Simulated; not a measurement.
# AlH4 (doublet): wB97M-V, HSE06 over a scan of the distance H2–H3, 6-31G, part 2 of 3

Gaussian basis; 6-31G, all electrons in the functionals. Earlier steps stand in the parts before.

### Step 9. wB97M-V, 1.391 Å

File in.yaml:

```yaml
crystal:
  periodic: [false, false, false]
  atoms:
    - {symbol: Al, position_ang: [-0.039585, 0.000430, -0.131990]}
    - {symbol: H, position_ang: [0.469004, 0.002085, 1.986550]}
    - {symbol: H, position_ang: [-0.920837, -0.017349, 1.933222]}
    - {symbol: H, position_ang: [0.753583, 1.383593, -0.188019]}
    - {symbol: H, position_ang: [0.757894, -1.379846, -0.198512]}
basis:
  gaussian: {orbitals: 6-31G}
magnetization: {spin_polarized: true, initial_magnetization: 1}
hamiltonian: {xc: {name: wB97M-V}}
output: {forces: true, orbitals: {seedname: orbitals}}
```

On the command line:

```sh
$ dft run in.yaml --threads 1 --pin off --events-out ev --progress --plain --max-ram 2393MiB
```

What it wrote:

```text
Functional definition: wB97M-V
  name "wB97M-V"
  cite "Mardirossian & Head-Gordon, J. Chem. Phys. 144, 214110 (2016) doi:10.1063/1.4952647"
  cite "Becke, J. Chem. Phys. 107, 8554 (1997) doi:10.1063/1.475007"
  cite "Vydrov & Van Voorhis, J. Chem. Phys. 133, 244103 (2010) doi:10.1063/1.3521275"
  # Of w^i u^j: cxij and so on, Table III.
  parameter omega = 0.3/bohr
  parameter cx = 0.15
  parameter cx01 = 1.007
  parameter cx10 = 0.259
  parameter css00 = 0.443
  parameter css04 = -1.437
  parameter css10 = -4.535
  parameter css20 = -3.390
  parameter css43 = 4.278
  parameter cos00 = 1.000
  parameter cos10 = 1.358
  parameter cos20 = 2.924
  parameter cos21 = -8.812
  parameter cos60 = -1.390
  parameter cos61 = 9.142
  parameter b = 6.0
  parameter c = 0.01
  gx(w, u) = 1 - cx + cx01*u + cx10*w
  gss(w, u) = css00 + css04*u^4 + css10*w + css20*w^2 + css43*w^4*u^3
  gos(w, u) = cos00 + cos10*w + (cos20 + cos21*u)*w^2 + (cos60 + cos61*u)*w^6
  exchange = spin_sum(e_x_unif_sr(omega)*gx(b97_w, b97_u_x)) + cx*exact_x_sr(omega) + exact_x_lr(omega)
  correlation = spin_sum(e_c_pw_mod_same_spin*gss(b97_w, b97_u_same))
      + integral(e_c_pw_mod_opposite_spin*gos(b97_w_opposite, b97_u_opposite)) + vv10(b, c)
266 factors; integrals over basis functions are off by at most 6.2e-4 eV
121 factors; integrals over basis functions are off by at most 6.7e-6 eV
mean field evaluation 1: about -6655.1741 eV, gradient 4.9e0 eV
mean field evaluation 2: about -6655.4601 eV, gradient 1.3e0 eV
mean field evaluation 4: about -6655.5022 eV, gradient 5.0e-1 eV
mean field evaluation 8: about -6655.5107 eV, gradient 4.7e-2 eV
mean field evaluation 16: about -6655.5108 eV, gradient 1.2e-4 eV
mean field -6655.51083399 eV, -244.5855118818 hartree, gradient 4.6e-5 eV, S^2 0.755460; 0 other end points of the search recorded, 0 dependent functions left out
the calculation of the forces begins
reference -6655.51087862 eV, -244.5855135221 hartree; 9, 8 occupied and 12, 13 virtual orbitals, 266 factors
Total energy: -6655.51087862 eV, -244.5855135221 hartree
Atom 0 at    -0.039585     0.000430    -0.131990 Å, force     0.180397    -0.014453     1.555398 eV/Å
Atom 1 at     0.469004     0.002085     1.986550 Å, force    -2.430114    -0.037621    -0.250032 eV/Å
Atom 2 at    -0.920837    -0.017349     1.933222 Å, force     2.733075     0.048786    -1.008628 eV/Å
Atom 3 at     0.753583     1.383593    -0.188019 Å, force    -0.244162     0.154980    -0.146426 eV/Å
Atom 4 at     0.757894    -1.379846    -0.198512 Å, force    -0.239197    -0.151692    -0.150312 eV/Å
Dipole moment:    -0.185071     0.001210    -0.096433 e Å
```

Run time: 4.9 s. Hardware: 1 thread of Arm Neoverse V1, shared host.

From the report: ⟨S²⟩ of the determinant 0.755 (pure doublet: 0.75).

From 0.766 Å: +178.8 kJ/mol.

### Step 10. wB97M-V, 1.722 Å

File in.yaml:

```yaml
crystal:
  periodic: [false, false, false]
  atoms:
    - {symbol: Al, position_ang: [-0.028836, 0.000581, -0.131578]}
    - {symbol: H, position_ang: [0.479753, 0.002236, 1.986962]}
    - {symbol: H, position_ang: [-1.240813, -0.021823, 1.920945]}
    - {symbol: H, position_ang: [0.764332, 1.383744, -0.187607]}
    - {symbol: H, position_ang: [0.768643, -1.379695, -0.198100]}
basis:
  gaussian: {orbitals: 6-31G}
magnetization: {spin_polarized: true, initial_magnetization: 1}
hamiltonian: {xc: {name: wB97M-V}}
output: {orbitals: {seedname: orbitals}}
```

Launched as before.

What it wrote, shortened:

```text
Functional definition: wB97M-V
  name "wB97M-V"
  cite "Mardirossian & Head-Gordon, J. Chem. Phys. 144, 214110 (2016) doi:10.1063/1.4952647"
  cite "Becke, J. Chem. Phys. 107, 8554 (1997) doi:10.1063/1.475007"
  cite "Vydrov & Van Voorhis, J. Chem. Phys. 133, 244103 (2010) doi:10.1063/1.3521275"
  # Of w^i u^j: cxij and so on, Table III.
[...]
  gx(w, u) = 1 - cx + cx01*u + cx10*w
[...]
266 factors; integrals over basis functions are off by at most 2.0e-4 eV
121 factors; integrals over basis functions are off by at most 1.0e-5 eV
[...]
mean field -6654.80123021 eV, -244.5594344238 hartree, gradient 3.5e-5 eV, S^2 0.757933; 0 other end points of the search recorded, 0 dependent functions left out
reference -6654.80127627 eV, -244.5594361168 hartree; 9, 8 occupied and 12, 13 virtual orbitals, 266 factors
Total energy: -6654.80127627 eV, -244.5594361168 hartree
```

Wall time 5.5 s (1 thread of Arm Neoverse V1, shared host).

From the report: ⟨S²⟩ of the determinant 0.758 (pure doublet: 0.75).

From 0.766 Å: +247.3 kJ/mol.

### Step 11. wB97M-V, 2.077 Å

File in.yaml:

```yaml
crystal:
  periodic: [false, false, false]
  atoms:
    - {symbol: Al, position_ang: [-0.017308, 0.000742, -0.131135]}
    - {symbol: H, position_ang: [0.491281, 0.002397, 1.987405]}
    - {symbol: H, position_ang: [-1.583989, -0.026622, 1.907777]}
    - {symbol: H, position_ang: [0.775860, 1.383905, -0.187164]}
    - {symbol: H, position_ang: [0.780171, -1.379534, -0.197657]}
basis:
  gaussian: {orbitals: 6-31G}
magnetization: {spin_polarized: true, initial_magnetization: 1}
hamiltonian: {xc: {name: wB97M-V}}
output: {forces: true, orbitals: {seedname: orbitals}}
```

Same command.

What it wrote:

```text
Functional definition: wB97M-V
  name "wB97M-V"
  cite "Mardirossian & Head-Gordon, J. Chem. Phys. 144, 214110 (2016) doi:10.1063/1.4952647"
  cite "Becke, J. Chem. Phys. 107, 8554 (1997) doi:10.1063/1.475007"
  cite "Vydrov & Van Voorhis, J. Chem. Phys. 133, 244103 (2010) doi:10.1063/1.3521275"
  # Of w^i u^j: cxij and so on, Table III.
  parameter omega = 0.3/bohr
  parameter cx = 0.15
  parameter cx01 = 1.007
  parameter cx10 = 0.259
  parameter css00 = 0.443
  parameter css04 = -1.437
  parameter css10 = -4.535
  parameter css20 = -3.390
  parameter css43 = 4.278
  parameter cos00 = 1.000
  parameter cos10 = 1.358
  parameter cos20 = 2.924
  parameter cos21 = -8.812
  parameter cos60 = -1.390
  parameter cos61 = 9.142
  parameter b = 6.0
  parameter c = 0.01
  gx(w, u) = 1 - cx + cx01*u + cx10*w
  gss(w, u) = css00 + css04*u^4 + css10*w + css20*w^2 + css43*w^4*u^3
  gos(w, u) = cos00 + cos10*w + (cos20 + cos21*u)*w^2 + (cos60 + cos61*u)*w^6
  exchange = spin_sum(e_x_unif_sr(omega)*gx(b97_w, b97_u_x)) + cx*exact_x_sr(omega) + exact_x_lr(omega)
  correlation = spin_sum(e_c_pw_mod_same_spin*gss(b97_w, b97_u_same))
      + integral(e_c_pw_mod_opposite_spin*gos(b97_w_opposite, b97_u_opposite)) + vv10(b, c)
267 factors; integrals over basis functions are off by at most 1.5e-4 eV
121 factors; integrals over basis functions are off by at most 1.2e-5 eV
mean field evaluation 1: about -6653.7899 eV, gradient 5.7e0 eV
mean field evaluation 2: about -6654.2222 eV, gradient 1.7e0 eV
mean field evaluation 4: about -6654.2603 eV, gradient 5.3e-1 eV
mean field evaluation 8: about -6654.2899 eV, gradient 1.2e-1 eV
mean field evaluation 16: about -6654.2915 eV, gradient 2.4e-3 eV
mean field -6654.29149677 eV, -244.5407020656 hartree, gradient 2.5e-5 eV, S^2 0.772553; 2 other end points of the search recorded, 0 dependent functions left out
the calculation of the forces begins
reference -6654.29154430 eV, -244.5407038123 hartree; 9, 8 occupied and 12, 13 virtual orbitals, 267 factors
Total energy: -6654.29154430 eV, -244.5407038123 hartree
Atom 0 at    -0.017308     0.000742    -0.131135 Å, force     0.677761    -0.024978     3.485613 eV/Å
Atom 1 at     0.491281     0.002397     1.987405 Å, force    -0.825492    -0.011576    -0.775944 eV/Å
Atom 2 at    -1.583989    -0.026622     1.907777 Å, force     1.283891     0.029032    -1.476791 eV/Å
Atom 3 at     0.775860     1.383905    -0.187164 Å, force    -0.571074     0.241002    -0.616674 eV/Å
Atom 4 at     0.780171    -1.379534    -0.197657 Å, force    -0.565087    -0.233480    -0.616204 eV/Å
Dipole moment:    -0.154355     0.004693    -0.570298 e Å
```

It took 6 s on 1 thread of Arm Neoverse V1, shared host.

From the report: ⟨S²⟩ of the determinant 0.773 (pure doublet: 0.75).

From 0.766 Å: +296.5 kJ/mol.

### Step 12. wB97M-V, 2.562 Å

File in.yaml:

```yaml
crystal:
  periodic: [false, false, false]
  atoms:
    - {symbol: Al, position_ang: [-0.001559, 0.000962, -0.130531]}
    - {symbol: H, position_ang: [0.507030, 0.002617, 1.988009]}
    - {symbol: H, position_ang: [-2.052836, -0.033178, 1.889788]}
    - {symbol: H, position_ang: [0.791609, 1.384125, -0.186560]}
    - {symbol: H, position_ang: [0.795920, -1.379314, -0.197053]}
basis:
  gaussian: {orbitals: 6-31G}
magnetization: {spin_polarized: true, initial_magnetization: 1}
hamiltonian: {xc: {name: wB97M-V}}
output: {forces: true, orbitals: {seedname: orbitals}}
```

Same command.

What it wrote:

```text
Functional definition: wB97M-V
  name "wB97M-V"
  cite "Mardirossian & Head-Gordon, J. Chem. Phys. 144, 214110 (2016) doi:10.1063/1.4952647"
  cite "Becke, J. Chem. Phys. 107, 8554 (1997) doi:10.1063/1.475007"
  cite "Vydrov & Van Voorhis, J. Chem. Phys. 133, 244103 (2010) doi:10.1063/1.3521275"
  # Of w^i u^j: cxij and so on, Table III.
  parameter omega = 0.3/bohr
  parameter cx = 0.15
  parameter cx01 = 1.007
  parameter cx10 = 0.259
  parameter css00 = 0.443
  parameter css04 = -1.437
  parameter css10 = -4.535
  parameter css20 = -3.390
  parameter css43 = 4.278
  parameter cos00 = 1.000
  parameter cos10 = 1.358
  parameter cos20 = 2.924
  parameter cos21 = -8.812
  parameter cos60 = -1.390
  parameter cos61 = 9.142
  parameter b = 6.0
  parameter c = 0.01
  gx(w, u) = 1 - cx + cx01*u + cx10*w
  gss(w, u) = css00 + css04*u^4 + css10*w + css20*w^2 + css43*w^4*u^3
  gos(w, u) = cos00 + cos10*w + (cos20 + cos21*u)*w^2 + (cos60 + cos61*u)*w^6
  exchange = spin_sum(e_x_unif_sr(omega)*gx(b97_w, b97_u_x)) + cx*exact_x_sr(omega) + exact_x_lr(omega)
  correlation = spin_sum(e_c_pw_mod_same_spin*gss(b97_w, b97_u_same))
      + integral(e_c_pw_mod_opposite_spin*gos(b97_w_opposite, b97_u_opposite)) + vv10(b, c)
267 factors; integrals over basis functions are off by at most 1.5e-4 eV
121 factors; integrals over basis functions are off by at most 1.2e-5 eV
mean field evaluation 1: about -6653.1279 eV, gradient 6.3e0 eV
mean field evaluation 2: about -6653.6900 eV, gradient 2.1e0 eV
mean field evaluation 4: about -6653.7600 eV, gradient 8.3e-1 eV
mean field evaluation 8: about -6653.8243 eV, gradient 2.7e-1 eV
mean field evaluation 16: about -6653.8319 eV, gradient 5.9e-3 eV
mean field evaluation 32: about -6653.5906 eV, gradient 1.4e0 eV
mean field -6653.83189085 eV, -244.5238118594 hartree, gradient 2.0e-5 eV, S^2 0.860006; 2 other end points of the search recorded, 0 dependent functions left out
the calculation of the forces begins
reference -6653.83193955 eV, -244.5238136491 hartree; 9, 8 occupied and 12, 13 virtual orbitals, 267 factors
Total energy: -6653.83193955 eV, -244.5238136491 hartree
Atom 0 at    -0.001559     0.000962    -0.130531 Å, force     1.645824    -0.011530     3.727636 eV/Å
Atom 1 at     0.507030     0.002617     1.988009 Å, force    -1.029359    -0.010121    -1.309815 eV/Å
Atom 2 at    -2.052836    -0.033178     1.889788 Å, force     0.676259     0.013964    -0.651240 eV/Å
Atom 3 at     0.791609     1.384125    -0.186560 Å, force    -0.647246     0.333693    -0.886097 eV/Å
Atom 4 at     0.795920    -1.379314    -0.197053 Å, force    -0.645478    -0.326006    -0.880484 eV/Å
Dipole moment:    -0.298162     0.002873    -0.653778 e Å
```

Run time: 6.5 s. Hardware: 1 thread of Arm Neoverse V1, shared host.

From the report: ⟨S²⟩ of the determinant 0.860 (pure doublet: 0.75).

From 0.766 Å: +340.8 kJ/mol.

### Step 13. HSE06, 0.604 Å

File in.yaml:

```yaml
crystal:
  periodic: [false, false, false]
  atoms:
    - {symbol: Al, position_ang: [-0.065141, 0.000073, -0.132971]}
    - {symbol: H, position_ang: [0.443448, 0.001728, 1.985569]}
    - {symbol: H, position_ang: [-0.160049, -0.006711, 1.962413]}
    - {symbol: H, position_ang: [0.728027, 1.383236, -0.189000]}
    - {symbol: H, position_ang: [0.732338, -1.380203, -0.199493]}
basis:
  gaussian: {orbitals: 6-31G}
magnetization: {spin_polarized: true, initial_magnetization: 1}
hamiltonian: {xc: {name: HSE06}}
```

The command is unchanged.

What it wrote, shortened:

```text
Functional definition: HSE06
  name "HSE06"
  cite "Heyd, Scuseria & Ernzerhof, J. Chem. Phys. 118, 8207 (2003) doi:10.1063/1.1564060"
  cite "Krukau, Vydrov, Izmaylov & Scuseria, J. Chem. Phys. 125, 224106 (2006) doi:10.1063/1.2404663"
  cite "Heyd & Scuseria, J. Chem. Phys. 120, 7274 (2004) doi:10.1063/1.1668634"
  cite "Ernzerhof & Perdew, J. Chem. Phys. 109, 3313 (1998) doi:10.1063/1.476928"
[...]
266 factors; integrals over basis functions are off by at most 1.3e-3 eV
66 factors; integrals over basis functions are off by at most 1.0e-6 eV
[...]
mean field -6654.41561782 eV, -244.5452634301 hartree, gradient 3.2e-5 eV, S^2 0.750495; 0 other end points of the search recorded, 0 dependent functions left out
reference -6654.41566070 eV, -244.5452650058 hartree; 9, 8 occupied and 12, 13 virtual orbitals, 266 factors
Total energy: -6654.41566070 eV, -244.5452650058 hartree
```

Wall time 0.94 s (1 thread of Arm Neoverse V1, shared host).

From the report: ⟨S²⟩ of the determinant 0.750 (pure doublet: 0.75).

### Step 14. HSE06, 0.698 Å

File in.yaml:

```yaml
crystal:
  periodic: [false, false, false]
  atoms:
    - {symbol: Al, position_ang: [-0.062089, 0.000116, -0.132854]}
    - {symbol: H, position_ang: [0.446500, 0.001771, 1.985686]}
    - {symbol: H, position_ang: [-0.250918, -0.007981, 1.958927]}
    - {symbol: H, position_ang: [0.731079, 1.383279, -0.188883]}
    - {symbol: H, position_ang: [0.735390, -1.380160, -0.199376]}
basis:
  gaussian: {orbitals: 6-31G}
magnetization: {spin_polarized: true, initial_magnetization: 1}
hamiltonian: {xc: {name: HSE06}}
```

Launched as before.

What it wrote, shortened:

```text
Functional definition: HSE06
  name "HSE06"
  cite "Heyd, Scuseria & Ernzerhof, J. Chem. Phys. 118, 8207 (2003) doi:10.1063/1.1564060"
  cite "Krukau, Vydrov, Izmaylov & Scuseria, J. Chem. Phys. 125, 224106 (2006) doi:10.1063/1.2404663"
  cite "Heyd & Scuseria, J. Chem. Phys. 120, 7274 (2004) doi:10.1063/1.1668634"
  cite "Ernzerhof & Perdew, J. Chem. Phys. 109, 3313 (1998) doi:10.1063/1.476928"
[...]
266 factors; integrals over basis functions are off by at most 1.2e-3 eV
66 factors; integrals over basis functions are off by at most 1.0e-6 eV
[...]
mean field -6654.90541955 eV, -244.5632633116 hartree, gradient 3.6e-5 eV, S^2 0.750549; 0 other end points of the search recorded, 0 dependent functions left out
reference -6654.90546262 eV, -244.5632648943 hartree; 9, 8 occupied and 12, 13 virtual orbitals, 266 factors
Total energy: -6654.90546262 eV, -244.5632648943 hartree
```

It took 0.93 s on 1 thread of Arm Neoverse V1, shared host.

From the report: ⟨S²⟩ of the determinant 0.751 (pure doublet: 0.75).

[end of part 2 of 3]
